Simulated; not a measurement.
**AlPH (quartet): correlated methods under varied settings at distance P2–H3 = 3.094 Å**

Aim: run AlPH (quartet) at one geometry under a spread of methods and options, and see what each costs and gives.

Method: the settings change from run to run; program: unnamed code, Gaussian basis.

12 further runs of the same task are left out: 10 that didn't finish, 2 set aside as unsound or not needed.

## Step 1: The system

The geometry derives from a PBE0/def2-TZVP stationary point (not a proven minimum). One bond is set to the value named and the two fragments are kept rigid.

3 atoms, charge 0, spin multiplicity 4.

Atoms are counted from 1 here; the program's logs count them from 0.

Bond lengths: Al1–P2 2.392 Å.

Coordinates:

| atom | x (Å) | y (Å) | z (Å) |
| --- | --- | --- | --- |
| Al1 | 0.0000 | 0.0069 | 1.3060 |
| P2 | 0.0000 | -0.1016 | -1.0832 |
| H3 | 0.0000 | 2.9360 | -1.6715 |

## Step 2: HF/6-31G

Input file in.yaml:

```yaml
crystal:
  periodic: [false, false, false]
  atoms:
    - {symbol: Al, position_ang: [0.000000, 0.006918, 1.305970]}
    - {symbol: P, position_ang: [0.000000, -0.101569, -1.083249]}
    - {symbol: H, position_ang: [0.000000, 2.935999, -1.671483]}
basis:
  gaussian: {orbitals: 6-31G}
magnetization: {spin_polarized: true, initial_magnetization: 3}
hamiltonian: {xc: hf, pseudopotentials: {relativity: none}}
output: {orbitals: {seedname: orbitals}}
```

Command:

```bash
dft run in.yaml --threads 1 --pin off --events-out ev --progress --plain --max-ram 2393MiB
```

What it wrote:

```text
Functional definition: HF
  name "HF"
  cite "Fock, Z. Phys. 61, 126 (1930) doi:10.1007/BF01340294"
  parent pbe
  exchange = exact_x
  correlation = 0
311 factors; integrals over basis functions are off by at most 2.0e-4 eV
mean field evaluation 1: about -15862.9319 eV, gradient 8.4e0 eV
mean field evaluation 2: about -15862.9355 eV, gradient 8.4e0 eV
mean field evaluation 4: about -15865.1341 eV, gradient 2.8e0 eV
mean field evaluation 8: about -15865.4104 eV, gradient 2.5e-1 eV
mean field evaluation 16: about -15865.7406 eV, gradient 9.2e-2 eV
mean field evaluation 32: about -15865.7156 eV, gradient 2.2e-1 eV
mean field evaluation 64: about -15865.6579 eV, gradient 8.9e-1 eV
mean field evaluation 96: about -15865.3760 eV, gradient 7.1e-1 eV
mean field evaluation 128: about -15863.6871 eV, gradient 3.7e-1 eV
mean field evaluation 160: about -15865.7302 eV, gradient 6.0e-4 eV
mean field evaluation 192: about -15865.7295 eV, gradient 2.9e-2 eV
mean field evaluation 224: about -15862.5727 eV, gradient 4.7e0 eV
mean field evaluation 256: about -15865.7355 eV, gradient 7.4e-2 eV
mean field evaluation 288: about -15865.3942 eV, gradient 2.0e-5 eV
mean field evaluation 320: about -15862.5129 eV, gradient 6.1e0 eV
mean field -15865.74098954 eV, -583.0552271801 hartree, gradient 3.3e-6 eV, S^2 3.910754; 10 other end points of the search recorded, 0 dependent functions left out
reference -15865.74098954 eV, -583.0552271801 hartree; 16, 13 occupied and 12, 15 virtual orbitals, 311 factors
Total energy: -15865.74098954 eV, -583.0552271801 hartree
```

Wall time 0.96 s (1 thread of Arm Neoverse V2, shared host).

From the report: ⟨S²⟩ of the determinant 3.911 (pure quartet: 3.75).

## Step 3: MRCISD+Q(relaxed)(7,8)/6-31G

Input file in.yaml:

```yaml
crystal:
  periodic: [false, false, false]
  atoms:
    - {symbol: Al, position_ang: [0.000000, 0.006918, 1.305970]}
    - {symbol: P, position_ang: [0.000000, -0.101569, -1.083249]}
    - {symbol: H, position_ang: [0.000000, 2.935999, -1.671483]}
basis:
  gaussian: {orbitals: 6-31G}
magnetization: {spin_polarized: false, initial_magnetization: 3}
correlation: {method: fic_mrcisd_q_relaxed, electrons: outside_noble_gas, active_space: {window: {electrons: 7, orbitals: 8}}}
```

Launched as before.

What it wrote, shortened:

```text
Functional definition: HF
  name "HF"
  cite "Fock, Z. Phys. 61, 126 (1930) doi:10.1007/BF01340294"
  parent pbe
[...]
311 factors; integrals over basis functions are off by at most 2.0e-4 eV
[...]
mean field -15865.66962002 eV, -583.0526043985 hartree, gradient 2.2e-6 eV, S^2 3.750000; 16 other end points of the search recorded, 0 dependent functions left out
reference -15865.66962002 eV, -583.0526043985 hartree; 16, 13 occupied and 12, 15 virtual orbitals, 311 factors
state -15866.74705776 eV, -583.0921995054 hartree
contracted CI cycle   1: correlation 0.00000000 eV, 0.0000000000 hartree, residual 5.50e0 eV
contracted CI cycle   2: correlation -0.83928413 eV, -0.0308431229 hartree, residual 1.22e0 eV
contracted CI cycle   3: correlation -0.88685916 eV, -0.0325914729 hartree, residual 4.46e-1 eV
[...]
contracted CI cycle   8: correlation -0.89731224 eV, -0.0329756167 hartree, residual 1.20e-1 eV
contracted CI cycle   9: correlation -0.89830418 eV, -0.0330120698 hartree, residual 1.12e-1 eV
contracted CI cycle  10: correlation -0.89890606 eV, -0.0330341882 hartree, residual 7.57e-2 eV
contracted CI cycle  11: correlation -0.89912610 eV, -0.0330422747 hartree, residual 3.90e-2 eV
contracted CI cycle  12: correlation -0.89918510 eV, -0.0330444428 hartree, residual 1.94e-2 eV
contracted CI cycle  13: correlation -0.89919853 eV, -0.0330449364 hartree, residual 8.56e-3 eV
contracted CI cycle  14: correlation -0.89920110 eV, -0.0330450309 hartree, residual 4.10e-3 eV
contracted CI cycle  15: correlation -0.89920171 eV, -0.0330450534 hartree, residual 2.04e-3 eV
contracted CI cycle  16: correlation -0.89920186 eV, -0.0330450590 hartree, residual 9.65e-4 eV
state -15866.74705776 eV, -583.0921995054 hartree; corrected -15867.67550884 eV, -583.1263194533 hartree
Total energy: -15867.67550884 eV, -583.1263194533 hartree
```

Run time: 7 s. Hardware: 1 thread of Arm Neoverse V2, shared host.

From the report: 792 determinants; active occupations 1.97, 1.89, 1.00, 1.00, 1.00, 0.06, 0.05, 0.03.

## Step 4: CCSD on UHF/def2-SVP

Input file in.yaml:

```yaml
crystal:
  periodic: [false, false, false]
  atoms:
    - {symbol: Al, position_ang: [0.000000, 0.006918, 1.305970]}
    - {symbol: P, position_ang: [0.000000, -0.101569, -1.083249]}
    - {symbol: H, position_ang: [0.000000, 2.935999, -1.671483]}
basis:
  gaussian: {orbitals: def2-SVP, fitting: {mean_field: def2-universal-jkfit}}
magnetization: {spin_polarized: true, initial_magnetization: 3}
correlation: {method: ccsd, electrons: outside_noble_gas}
```

Same command.

What it wrote, shortened:

```text
Functional definition: HF
  name "HF"
  cite "Fock, Z. Phys. 61, 126 (1930) doi:10.1007/BF01340294"
  parent pbe
[...]
274 factors; integrals over basis functions are off by at most 6.2e-1 eV
[...]
mean field -15862.15269138 eV, -582.9233596548 hartree, gradient 1.4e-6 eV, S^2 3.896221; 31 other end points of the search recorded, 0 dependent functions left out
determinant -15862.15269138 eV, -582.9233596548 hartree, with singles and doubles -15866.04239594 eV, -583.0663036612 hartree
determinant -15862.14487335 eV, -582.9230723476 hartree, with singles and doubles -15866.03561366 eV, -583.0660544167 hartree
determinant -15861.60527492 eV, -582.9032424711 hartree, with singles and doubles -15865.77646879 eV, -583.0565310187 hartree
determinant -15861.53532102 eV, -582.9006717125 hartree, with singles and doubles -15865.69318095 eV, -583.0534702467 hartree
[...]
determinant -15861.60527492 eV, -582.9032424711 hartree, with singles and doubles -15865.77891289 eV, -583.0566208374 hartree
determinant -15861.53532102 eV, -582.9006717125 hartree, with singles and doubles -15865.69658302 eV, -583.0535952706 hartree
determinant -15862.13941658 eV, -582.9228718151 hartree, with singles and doubles -15866.04884709 eV, -583.0665407363 hartree
determinant -15862.13941658 eV, -582.9228718151 hartree, with singles and doubles -15866.05011830 eV, -583.0665874526 hartree
10 core orbitals not correlated: weight in the atoms' cores, before any rotation towards them, 1.000 or more for the frozen orbitals, at most 0.000 for the correlated occupied ones
reference -15862.15269138 eV, -582.9233596548 hartree; 6, 3 occupied and 25, 28 virtual orbitals, 274 factors
second order -2.97158173 eV of doubles, -0.00000000 eV of singles
cycle   1  -3.89625390 eV  change    1.9e-6 eV  update   4.1e-6
Total energy: -15866.04894527 eV, -583.0665443446 hartree
```

Run time: 11 s. Hardware: 1 thread of Arm Neoverse V2, shared host.

From the report: ⟨S²⟩ of the determinant 3.896 (pure quartet: 3.75); correlation -3.8963 eV; T1 0.057; largest double amplitude 0.07.

## Step 5: BCCD on UHF/6-31G

in.yaml, as its differences from that of step 4:

```diff
@@ -7,4 +7,4 @@
 basis:
-  gaussian: {orbitals: def2-SVP, fitting: {mean_field: def2-universal-jkfit}}
+  gaussian: {orbitals: 6-31G}
 magnetization: {spin_polarized: true, initial_magnetization: 3}
-correlation: {method: ccsd, electrons: outside_noble_gas}
+correlation: {method: bccd, electrons: valence, diis_vectors: 12}
```

Same command.

What it wrote, shortened:

```text
Functional definition: HF
  name "HF"
  cite "Fock, Z. Phys. 61, 126 (1930) doi:10.1007/BF01340294"
  parent pbe
[...]
311 factors; integrals over basis functions are off by at most 2.0e-4 eV
[...]
mean field -15865.74098954 eV, -583.0552271801 hartree, gradient 2.9e-6 eV, S^2 3.910754; 32 other end points of the search recorded, 0 dependent functions left out
determinant -15865.74098954 eV, -583.0552271801 hartree, with singles and doubles -15867.60545453 eV, -583.1237450049 hartree
determinant -15865.73021261 eV, -583.0548311351 hartree, with singles and doubles -15867.58440946 eV, -583.1229716128 hartree
determinant -15865.72092835 eV, -583.0544899451 hartree, with singles and doubles -15867.59402997 eV, -583.1233251599 hartree
determinant -15865.39420524 eV, -583.0424830922 hartree, with singles and doubles -15867.60882274 eV, -583.1238687840 hartree
[...]
determinant -15865.72092835 eV, -583.0544899451 hartree, with singles and doubles -15867.58341555 eV, -583.1229350872 hartree
determinant -15865.39420524 eV, -583.0424830922 hartree, with singles and doubles -15867.61658030 eV, -583.1241538692 hartree
determinant -15865.33783847 eV, -583.0404116514 hartree, with singles and doubles -15867.54130316 eV, -583.1213874852 hartree
10 core orbitals not correlated: weight in the atoms' cores, before any rotation towards them, 1.000 or more for the frozen orbitals, at most 0.000 for the correlated occupied ones
reference -15865.74098954 eV, -583.0552271801 hartree; 6, 3 occupied and 12, 15 virtual orbitals, 311 factors
second order -1.24805074 eV of doubles, -0.00000000 eV of singles
cycle   1  -1.92819580 eV  change   -4.8e-2 eV  update   7.3e-2
[...]
cycle  28  -1.85724649 eV  change    6.7e-7 eV  update   4.4e-6
WARN: the results are in doubt because among natural orbitals full CI differs from the method by -0.083 eV
Total energy: -15867.59823603 eV, -583.1234797297 hartree
In doubt: among natural orbitals full CI differs from the method by -0.083 eV
```

It took 6 s on 1 thread of Arm Neoverse V2, shared host.

From the report: ⟨S²⟩ of the determinant 3.911 (pure quartet: 3.75); correlation -1.8572 eV; largest double amplitude 0.09. The program marks this result as in doubt; its last lines say why.

(Continued in part 2 of 2.)
